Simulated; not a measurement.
# H3O+ with COS: structure and interaction energy, part 3 of 4

Gaussian basis. The steps go on from the part before.

## Step 16: MP2/def2-QZVPPD

The input, ab/in.yaml:

```yaml
crystal:
  periodic: [false, false, false]
  atoms:
    - {symbol: O, position_ang: [-0.063669, 0.198400, -1.548047]}
    - {symbol: H, position_ang: [0.475944, -0.407404, -2.082812]}
    - {symbol: H, position_ang: [-0.076425, -0.042430, -0.524730]}
    - {symbol: H, position_ang: [-0.949385, 0.307869, -1.932329]}
    - {symbol: O, position_ang: [-0.115172, -0.406859, 0.836341]}
    - {symbol: C, position_ang: [0.180421, -0.043936, 1.919512]}
    - {symbol: S, position_ang: [0.548385, 0.394259, 3.332064]}
basis:
  gaussian: {orbitals: "def2-QZVPPD.json"}
total_charge: 1
correlation: {method: mp2}
```

The input, a/in.yaml:

```yaml
crystal:
  periodic: [false, false, false]
  atoms:
    - {symbol: O, position_ang: [-0.063669, 0.198400, -1.548047]}
    - {symbol: H, position_ang: [0.475944, -0.407404, -2.082812]}
    - {symbol: H, position_ang: [-0.076425, -0.042430, -0.524730]}
    - {symbol: H, position_ang: [-0.949385, 0.307869, -1.932329]}
basis:
  gaussian:
    orbitals: "def2-QZVPPD.json"
    ghost_atoms:
      - {symbol: O, position_ang: [-0.115172, -0.406859, 0.836341]}
      - {symbol: C, position_ang: [0.180421, -0.043936, 1.919512]}
      - {symbol: S, position_ang: [0.548385, 0.394259, 3.332064]}
total_charge: 1
correlation: {method: mp2}
```

The input, b/in.yaml:

```yaml
crystal:
  periodic: [false, false, false]
  atoms:
    - {symbol: O, position_ang: [-0.115172, -0.406859, 0.836341]}
    - {symbol: C, position_ang: [0.180421, -0.043936, 1.919512]}
    - {symbol: S, position_ang: [0.548385, 0.394259, 3.332064]}
basis:
  gaussian:
    orbitals: "def2-QZVPPD.json"
    ghost_atoms:
      - {symbol: O, position_ang: [-0.063669, 0.198400, -1.548047]}
      - {symbol: H, position_ang: [0.475944, -0.407404, -2.082812]}
      - {symbol: H, position_ang: [-0.076425, -0.042430, -0.524730]}
      - {symbol: H, position_ang: [-0.949385, 0.307869, -1.932329]}
correlation: {method: mp2}
```

The same command starts each run, in its folder.

On the command line:

```bash
> dft run in.yaml --threads 4 --pin off --events-out ev --progress --plain --max-ram 9574MiB
```

ab printed, shortened:

```text
Functional definition: HF
  name "HF"
  cite "Fock, Z. Phys. 61, 126 (1930) doi:10.1007/BF01340294"
  parent pbe
[...]
2227 factors; integrals over basis functions are off by at most 1.0e-3 eV
[...]
mean field -15965.59792194 eV, -586.7249017605 hartree, gradient 1.0e-6 eV, S^2 0.000000; 0 other end points of the search recorded, 0 dependent functions left out
8 core orbitals not correlated: weight in the atoms' cores, before any rotation towards them, 1.000 or more for the frozen orbitals, at most 0.000 for the correlated occupied ones
reference -15965.59792194 eV, -586.7249017605 hartree; 12, 12 occupied and 353, 353 virtual orbitals, 2227 factors
second order -23.69184591 eV of doubles, -0.00000000 eV of singles
Total energy: -15989.28976785 eV, -587.5955610387 hartree
```

Log of a, shortened:

```text
[... 4 set-up lines as earlier in the session ...]
[...]
2227 factors; integrals over basis functions are off by at most 1.0e-3 eV
[...]
mean field -2077.33225627 eV, -76.3405523516 hartree, gradient 1.4e-6 eV, S^2 0.000000; 0 other end points of the search recorded, 0 dependent functions left out
1 core orbitals not correlated: weight in the atoms' cores, before any rotation towards them, 1.000 or more for the frozen orbitals, at most 0.000 for the correlated occupied ones
reference -2077.33225627 eV, -76.3405523516 hartree; 4, 4 occupied and 368, 368 virtual orbitals, 2227 factors
second order -7.54798905 eV of doubles, -0.00000000 eV of singles
Total energy: -2084.88024533 eV, -76.6179358331 hartree
```

Log of b, shortened:

```text
[... 4 set-up lines as earlier in the session ...]
[...]
2227 factors; integrals over basis functions are off by at most 1.0e-3 eV
[...]
mean field -13887.34786996 eV, -510.3506210386 hartree, gradient 1.6e-6 eV, S^2 0.000000; 0 other end points of the search recorded, 0 dependent functions left out
7 core orbitals not correlated: weight in the atoms' cores, before any rotation towards them, 1.000 or more for the frozen orbitals, at most 0.000 for the correlated occupied ones
reference -13887.34786996 eV, -510.3506210386 hartree; 8, 8 occupied and 358, 358 virtual orbitals, 2227 factors
second order -16.07760365 eV of doubles, -0.00000000 eV of singles
Total energy: -13903.42547361 eV, -510.9414620749 hartree
```

They took 9 s (ab), 6 s (a), 8 s (b) on 4 threads of Arm Neoverse V1, shared host; peak memory 1.5 GiB.

Interaction energy, ab − a − b: -94.95 kJ/mol.

## Step 17: Hartree-Fock/STO-3G

Edit ab/in.yaml of step 16 so:

```diff
@@ -11,4 +11,4 @@
 basis:
-  gaussian: {orbitals: "def2-QZVPPD.json"}
+  gaussian: {orbitals: STO-3G}
 total_charge: 1
-correlation: {method: mp2}
+hamiltonian: {xc: hf}
```

Edit a/in.yaml of step 16 so:

```diff
@@ -9,3 +9,3 @@
   gaussian:
-    orbitals: "def2-QZVPPD.json"
+    orbitals: STO-3G
     ghost_atoms:
@@ -15,2 +15,2 @@
 total_charge: 1
-correlation: {method: mp2}
+hamiltonian: {xc: hf}
```

Edit b/in.yaml of step 16 so:

```diff
@@ -8,3 +8,3 @@
   gaussian:
-    orbitals: "def2-QZVPPD.json"
+    orbitals: STO-3G
     ghost_atoms:
@@ -14,2 +14,2 @@
       - {symbol: H, position_ang: [-0.949385, 0.307869, -1.932329]}
-correlation: {method: mp2}
+hamiltonian: {xc: hf}
```

The same command starts each run, in its folder.

On the command line:

```bash
> dft run in.yaml --threads 4 --pin off --events-out ev --progress --plain --max-ram 9574MiB
```

Log of ab, shortened:

```text
[... 4 set-up lines as earlier in the session ...]
[...]
343 factors; integrals over basis functions are off by at most 3.5e-5 eV
[...]
mean field -15776.82662903 eV, -579.7876846998 hartree, gradient 1.7e-5 eV, S^2 0.000000; 0 other end points of the search recorded, 0 dependent functions left out
reference -15776.82662903 eV, -579.7876846998 hartree; 20, 20 occupied and 7, 7 virtual orbitals, 343 factors
Total energy: -15776.82662903 eV, -579.7876846998 hartree
```

a printed, shortened:

```text
[... 4 set-up lines as earlier in the session ...]
[...]
274 factors; integrals over basis functions are off by at most 1.5e-3 eV
[...]
mean field -2049.73206339 eV, -75.3262639713 hartree, gradient 8.1e-6 eV, S^2 0.000000; 0 other end points of the search recorded, 0 dependent functions left out
reference -2049.73206339 eV, -75.3262639713 hartree; 5, 5 occupied and 22, 22 virtual orbitals, 274 factors
Total energy: -2049.73206339 eV, -75.3262639713 hartree
```

Output in b, shortened:

```text
[... 4 set-up lines as earlier in the session ...]
[...]
318 factors; integrals over basis functions are off by at most 2.3e-3 eV
[...]
mean field -13725.77666656 eV, -504.4129888306 hartree, gradient 2.4e-5 eV, S^2 0.000000; 0 other end points of the search recorded, 0 dependent functions left out
reference -13725.77666656 eV, -504.4129888306 hartree; 15, 15 occupied and 12, 12 virtual orbitals, 318 factors
Total energy: -13725.77666656 eV, -504.4129888306 hartree
```

Wall times: 0.1 s (ab), 0.1 s (a), 0.1 s (b) on 4 threads of Arm Neoverse V1, shared host.

E(ab) − E(a) − E(b) = -127.16 kJ/mol.

## Step 18: PBE-D4/STO-3G

The same edit goes into each in.yaml of step 17 (ab, a, b):

```diff
-hamiltonian: {xc: hf}
+hamiltonian: {xc: pbe, dispersion: d4}
```

Each run has its own folder and the same command.

On the command line:

```bash
> dft run in.yaml --threads 4 --pin off --events-out ev --progress --plain --max-ram 9574MiB
```

Log of ab, shortened:

```text
[... 4 set-up lines as earlier in the session ...]
[...]
343 factors; integrals over basis functions are off by at most 3.5e-5 eV
[...]
mean field -15809.12863438 eV, -580.9747615012 hartree, gradient 1.9e-5 eV, S^2 0.000000; 0 other end points of the search recorded, 0 dependent functions left out
reference -15809.12865385 eV, -580.9747622165 hartree; 20, 20 occupied and 7, 7 virtual orbitals, 343 factors
Total energy: -15809.20672157 eV, -580.9776311526 hartree
```

Log of a, shortened:

```text
[... 4 set-up lines as earlier in the session ...]
[...]
274 factors; integrals over basis functions are off by at most 1.5e-3 eV
[...]
mean field -2057.08103161 eV, -75.5963335721 hartree, gradient 5.5e-5 eV, S^2 0.000000; 0 other end points of the search recorded, 0 dependent functions left out
reference -2057.08104686 eV, -75.5963341324 hartree; 5, 5 occupied and 22, 22 virtual orbitals, 274 factors
Total energy: -2057.08652304 eV, -75.5965353783 hartree
```

Log of b, shortened:

```text
[... 4 set-up lines as earlier in the session ...]
[...]
318 factors; integrals over basis functions are off by at most 2.3e-3 eV
[...]
mean field -13750.42945471 eV, -505.3189620848 hartree, gradient 6.2e-6 eV, S^2 0.000000; 0 other end points of the search recorded, 0 dependent functions left out
reference -13750.42946722 eV, -505.3189625446 hartree; 15, 15 occupied and 12, 12 virtual orbitals, 318 factors
Total energy: -13750.47673910 eV, -505.3206997539 hartree
```

Wall times: 0.25 s (ab), 0.2 s (a), 0.25 s (b) on 4 threads of Arm Neoverse V1, shared host.

E(ab) − E(a) − E(b) = -158.57 kJ/mol.

## Step 19: B3LYP-D4/6-31G

Edit ab/in.yaml of step 18 so:

```diff
@@ -11,4 +11,4 @@
 basis:
-  gaussian: {orbitals: STO-3G}
+  gaussian: {orbitals: 6-31G}
 total_charge: 1
-hamiltonian: {xc: pbe, dispersion: d4}
+hamiltonian: {xc: {name: B3LYP}, dispersion: d4}
```

Edit a/in.yaml of step 18 so:

```diff
@@ -9,3 +9,3 @@
   gaussian:
-    orbitals: STO-3G
+    orbitals: 6-31G
     ghost_atoms:
@@ -15,2 +15,2 @@
 total_charge: 1
-hamiltonian: {xc: pbe, dispersion: d4}
+hamiltonian: {xc: {name: B3LYP}, dispersion: d4}
```

Edit b/in.yaml of step 18 so:

```diff
@@ -8,3 +8,3 @@
   gaussian:
-    orbitals: STO-3G
+    orbitals: 6-31G
     ghost_atoms:
@@ -14,2 +14,2 @@
       - {symbol: H, position_ang: [-0.949385, 0.307869, -1.932329]}
-hamiltonian: {xc: pbe, dispersion: d4}
+hamiltonian: {xc: {name: B3LYP}, dispersion: d4}
```

Each run has its own folder and the same command.

On the command line:

```bash
> dft run in.yaml --threads 4 --pin off --events-out ev --progress --plain --max-ram 9574MiB
```

Log of ab, shortened:

```text
[... 6 set-up lines as earlier in the session ...]
[...]
513 factors; integrals over basis functions are off by at most 2.6e-4 eV
[...]
mean field -16004.80162910 eV, -588.1656114251 hartree, gradient 6.9e-5 eV, S^2 0.000000; 0 other end points of the search recorded, 0 dependent functions left out
reference -16004.80182595 eV, -588.1656186593 hartree; 20, 20 occupied and 26, 26 virtual orbitals, 513 factors
Total energy: -16004.92672888 eV, -588.1702087572 hartree
```

Output in a, shortened:

```text
[... 6 set-up lines as earlier in the session ...]
[...]
412 factors; integrals over basis functions are off by at most 1.3e-3 eV
[...]
mean field -2086.27855381 eV, -76.6693227223 hartree, gradient 1.7e-5 eV, S^2 0.000000; 0 other end points of the search recorded, 0 dependent functions left out
reference -2086.27866612 eV, -76.6693268495 hartree; 5, 5 occupied and 41, 41 virtual orbitals, 412 factors
Total energy: -2086.28733808 eV, -76.6696455379 hartree
```

Log of b, shortened:

```text
[... 6 set-up lines as earlier in the session ...]
[...]
493 factors; integrals over basis functions are off by at most 8.0e-4 eV
[...]
mean field -13917.41989674 eV, -511.4557476390 hartree, gradient 8.2e-6 eV, S^2 0.000000; 0 other end points of the search recorded, 0 dependent functions left out
reference -13917.42008021 eV, -511.4557543816 hartree; 15, 15 occupied and 31, 31 virtual orbitals, 493 factors
Total energy: -13917.49806699 eV, -511.4586203429 hartree
```

Times: 0.4 s (ab), 0.3 s (a), 0.35 s (b) on 4 threads of Arm Neoverse V1, shared host.

E(ab) − E(a) − E(b) = -110.12 kJ/mol.

## Step 20: SPW92/def2-SVP

Edit ab/in.yaml of step 19 so:

```diff
@@ -11,4 +11,4 @@
 basis:
-  gaussian: {orbitals: 6-31G}
+  gaussian: {orbitals: def2-SVP}
 total_charge: 1
-hamiltonian: {xc: {name: B3LYP}, dispersion: d4}
+hamiltonian: {xc: lda}
```

Edit a/in.yaml of step 19 so:

```diff
@@ -9,3 +9,3 @@
   gaussian:
-    orbitals: 6-31G
+    orbitals: def2-SVP
     ghost_atoms:
@@ -15,2 +15,2 @@
 total_charge: 1
-hamiltonian: {xc: {name: B3LYP}, dispersion: d4}
+hamiltonian: {xc: lda}
```

Edit b/in.yaml of step 19 so:

```diff
@@ -8,3 +8,3 @@
   gaussian:
-    orbitals: 6-31G
+    orbitals: def2-SVP
     ghost_atoms:
@@ -14,2 +14,2 @@
       - {symbol: H, position_ang: [-0.949385, 0.307869, -1.932329]}
-hamiltonian: {xc: {name: B3LYP}, dispersion: d4}
+hamiltonian: {xc: lda}
```

The same command starts each run, in its folder.

On the command line:

```bash
> dft run in.yaml --threads 4 --pin off --events-out ev --progress --plain --max-ram 9574MiB
```

ab printed, shortened:

```text
Functional definition: SPW92
  name "SPW92"
  cite "Dirac, Proc. Camb. Phil. Soc. 26, 376 (1930) doi:10.1017/S0305004100016108"
  cite "Slater, Phys. Rev. 81, 385 (1951) doi:10.1103/PhysRev.81.385"
  cite "Perdew & Wang, Phys. Rev. B 45, 13244 (1992) doi:10.1103/PhysRevB.45.13244"
[...]
823 factors; their error is unknown
[...]
mean field -15924.31704546 eV, -585.2078575310 hartree, gradient 5.0e-5 eV, S^2 0.000000; 0 other end points of the search recorded, 0 dependent functions left out
reference -15924.31706758 eV, -585.2078583437 hartree; 20, 20 occupied and 55, 55 virtual orbitals, 823 factors
Total energy: -15924.31706758 eV, -585.2078583437 hartree
```

a printed, shortened:

```text
[... 5 set-up lines as earlier in the session ...]
[...]
660 factors; their error is unknown
[...]
mean field -2070.06263501 eV, -76.0733986979 hartree, gradient 1.8e-5 eV, S^2 0.000000; 0 other end points of the search recorded, 0 dependent functions left out
reference -2070.06265138 eV, -76.0733992993 hartree; 5, 5 occupied and 70, 70 virtual orbitals, 660 factors
Total energy: -2070.06265138 eV, -76.0733992993 hartree
```

b printed, shortened:

```text
[... 5 set-up lines as earlier in the session ...]
[...]
734 factors; their error is unknown
[...]
mean field -13852.98269744 eV, -509.0877242421 hartree, gradient 3.4e-5 eV, S^2 0.000000; 0 other end points of the search recorded, 0 dependent functions left out
reference -13852.98271786 eV, -509.0877249925 hartree; 15, 15 occupied and 60, 60 virtual orbitals, 734 factors
Total energy: -13852.98271786 eV, -509.0877249925 hartree
```

Wall times: 0.25 s (ab), 0.2 s (a), 0.25 s (b) on 4 threads of Arm Neoverse V1, shared host.

E(ab) − E(a) − E(b) = -122.70 kJ/mol.

## Step 21: PBE-D4/def2-SVP

Each input of step 20 (ab, a, b) changes in the same lines:

```diff
-hamiltonian: {xc: lda}
+hamiltonian: {xc: pbe, dispersion: d4}
```

Each run has its own folder and the same command.

On the command line:

```bash
> dft run in.yaml --threads 4 --pin off --events-out ev --progress --plain --max-ram 9574MiB
```

ab printed, shortened:

```text
[... 4 set-up lines as earlier in the session ...]
[...]
823 factors; their error is unknown
[...]
mean field -15990.49567172 eV, -587.6398771886 hartree, gradient 6.1e-5 eV, S^2 0.000000; 0 other end points of the search recorded, 0 dependent functions left out
reference -15990.49569523 eV, -587.6398780524 hartree; 20, 20 occupied and 55, 55 virtual orbitals, 823 factors
Total energy: -15990.57376296 eV, -587.6427469885 hartree
```

Output in a, shortened:

```text
[... 4 set-up lines as earlier in the session ...]
[...]
660 factors; their error is unknown
[...]
mean field -2083.17785053 eV, -76.5553739782 hartree, gradient 1.5e-5 eV, S^2 0.000000; 0 other end points of the search recorded, 0 dependent functions left out
reference -2083.17786807 eV, -76.5553746228 hartree; 5, 5 occupied and 70, 70 virtual orbitals, 660 factors
Total energy: -2083.18334425 eV, -76.5555758687 hartree
```

Output in b, shortened:

```text
[... 4 set-up lines as earlier in the session ...]
[...]
734 factors; their error is unknown
[...]
mean field -13906.28348342 eV, -511.0464919983 hartree, gradient 5.3e-5 eV, S^2 0.000000; 0 other end points of the search recorded, 0 dependent functions left out
reference -13906.28350508 eV, -511.0464927944 hartree; 15, 15 occupied and 60, 60 virtual orbitals, 734 factors
Total energy: -13906.33077696 eV, -511.0482300036 hartree
```

Times: 0.4 s (ab), 0.3 s (a), 0.4 s (b) on 4 threads of Arm Neoverse V1, shared host.

E(ab) − E(a) − E(b) = -102.24 kJ/mol.

## Step 22: PBE0-D4/def2-SVP

Each input of step 21 (ab, a, b) changes in the same lines:

```diff
-hamiltonian: {xc: pbe, dispersion: d4}
+hamiltonian: {xc: pbe0, dispersion: d4}
```

Each run has its own folder and the same command.

On the command line:

```bash
> dft run in.yaml --threads 4 --pin off --events-out ev --progress --plain --max-ram 9574MiB
```

Output in ab, shortened:

```text
[... 5 set-up lines as earlier in the session ...]
[...]
717 factors; integrals over basis functions are off by at most 1.2e-3 eV
[...]
mean field -15991.11297787 eV, -587.6625627712 hartree, gradient 2.7e-5 eV, S^2 0.000000; 0 other end points of the search recorded, 0 dependent functions left out
reference -15991.11299486 eV, -587.6625633955 hartree; 20, 20 occupied and 55, 55 virtual orbitals, 717 factors
Total energy: -15991.17877854 eV, -587.6649809012 hartree
```

a printed, shortened:

```text
[... 5 set-up lines as earlier in the session ...]
[...]
660 factors; their error is unknown
[...]
mean field -2083.27374727 eV, -76.5588981185 hartree, gradient 2.1e-5 eV, S^2 0.000000; 0 other end points of the search recorded, 0 dependent functions left out
reference -2083.27375994 eV, -76.5588985841 hartree; 5, 5 occupied and 70, 70 virtual orbitals, 660 factors
Total energy: -2083.27814338 eV, -76.5590596727 hartree
```

Output in b, shortened:

```text
[... 5 set-up lines as earlier in the session ...]
[...]
737 factors; their error is unknown
[...]
mean field -13906.80282136 eV, -511.0655773153 hartree, gradient 3.0e-5 eV, S^2 0.000000; 0 other end points of the search recorded, 0 dependent functions left out
reference -13906.80283745 eV, -511.0655779069 hartree; 15, 15 occupied and 60, 60 virtual orbitals, 737 factors
Total energy: -13906.84185661 eV, -511.0670118345 hartree
```

They took 0.5 s (ab), 0.35 s (a), 0.4 s (b) on 4 threads of Arm Neoverse V1, shared host.

Interaction energy, ab − a − b: -102.16 kJ/mol.

## Step 23: wB97M-V/def2-SVP

Each input of step 22 (ab, a, b) changes in the same lines:

```diff
-hamiltonian: {xc: pbe0, dispersion: d4}
+hamiltonian: {xc: {name: wB97M-V}}
```

The same command starts each run, in its folder.

On the command line:

```bash
> dft run in.yaml --threads 4 --pin off --events-out ev --progress --plain --max-ram 9574MiB
```

ab printed, shortened:

```text
[... 5 set-up lines as earlier in the session ...]
  # Of w^i u^j: cxij and so on, Table III.
[...]
  gx(w, u) = 1 - cx + cx01*u + cx10*w
[...]
717 factors; integrals over basis functions are off by at most 1.2e-3 eV
182 factors; integrals over basis functions are off by at most 1.1e-5 eV
[...]
mean field -15998.15092252 eV, -587.9212024664 hartree, gradient 3.3e-5 eV, S^2 0.000000; 0 other end points of the search recorded, 0 dependent functions left out
reference -15998.15095267 eV, -587.9212035744 hartree; 20, 20 occupied and 55, 55 virtual orbitals, 717 factors
Total energy: -15998.15095267 eV, -587.9212035744 hartree
```

Log of a, shortened:

```text
[... 5 set-up lines as earlier in the session ...]
  # Of w^i u^j: cxij and so on, Table III.
[...]
  gx(w, u) = 1 - cx + cx01*u + cx10*w
[...]
      + integral(e_c_pw_mod_opposite_spin*gos(b97_w_opposite, b97_u_opposite)) + vv10(b, c)
660 factors; their error is unknown
155 factors; integrals over basis functions are off by at most 5.4e-5 eV
[...]
mean field -2084.52691959 eV, -76.6049513519 hartree, gradient 1.2e-5 eV, S^2 0.000000; 0 other end points of the search recorded, 0 dependent functions left out
reference -2084.52694008 eV, -76.6049521050 hartree; 5, 5 occupied and 70, 70 virtual orbitals, 660 factors
Total energy: -2084.52694008 eV, -76.6049521050 hartree
```

b printed, shortened:

```text
[... 5 set-up lines as earlier in the session ...]
  # Of w^i u^j: cxij and so on, Table III.
[...]
  gx(w, u) = 1 - cx + cx01*u + cx10*w
[...]
      + integral(e_c_pw_mod_opposite_spin*gos(b97_w_opposite, b97_u_opposite)) + vv10(b, c)
734 factors; their error is unknown
182 factors; integrals over basis functions are off by at most 1.6e-5 eV
[...]
mean field -13912.58908619 eV, -511.2782186261 hartree, gradient 6.8e-5 eV, S^2 0.000000; 0 other end points of the search recorded, 0 dependent functions left out
reference -13912.58911390 eV, -511.2782196442 hartree; 15, 15 occupied and 60, 60 virtual orbitals, 734 factors
Total energy: -13912.58911390 eV, -511.2782196442 hartree
```

Times: 2.2 s (ab), 1.7 s (a), 1.6 s (b) on 4 threads of Arm Neoverse V1, shared host.

Interaction energy, ab − a − b: -99.85 kJ/mol.

(Part 3 of 4 ends here.)
